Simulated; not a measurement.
With plane-wave PAW PBE+D3(BJ), MgI2 in the CdI2 type structure (P-3m1) relaxes to a = 4.124 Å, c = 6.832 Å. Mg has 6 nearest neighbours from 2.91 Å (octahedral); I has 3 nearest neighbours from 2.91 Å (trigonal pyramidal). Its formation energy from the elements is -1.07 eV/atom, with no fitted shifts.

The Kohn–Sham gap is 3.50 eV (indirect). The screened hybrid HSE06 puts the gap at 4.45 eV. Gap from PBE+D3(BJ) with spin–orbit coupling: 3.15 eV. The electron mass is 0.27, 0.65, 0.81 mₑ (principal values). The hole mass is 0.23, 3.6, 3.6 mₑ (principal values).

The bulk modulus is 156 kbar. The relaxed-ion elastic constants in GPa are C11 = 49.2, C12 = 13.7, C13 = 6.3, C14 = -1.6, C33 = 22.0, C44 = 5.8. The elastic constants imply a Debye temperature near 155 K. Perturbation theory gives ε∞ = 4.54 (xx = yy), 4.05 (zz). Letting the ions move raises it to ε0 = 8.89 (xx = yy), 4.86 (zz). Born charges are Mg +2.20, I -1.10 e. The phonon dispersion is stable (no imaginary branch). Without the LO–TO term the highest mode at Γ lies at 266 cm⁻¹. Bader charges are Mg +1.62, I -0.81 e.

Measured, for comparison: ΔH_f (eV/atom) -1.27 [room temperature; 298 K; as given in Amanda Wang, Ryan Kingsbury, Matthew McDermott et al., Scientific Reports (2021), doi:10.1038/s41598-021-94550-5] against -1.07. The calculation is for a static lattice.

The PBE+D3(BJ) relaxation kept the symmetry of its start. The references are the lowest solids computed at this level, not always the standard phases. Scalar-relativistic: spin–orbit coupling is off unless named, which matters more the heavier the elements.

Potentials: the later of the program's two PAW sets.
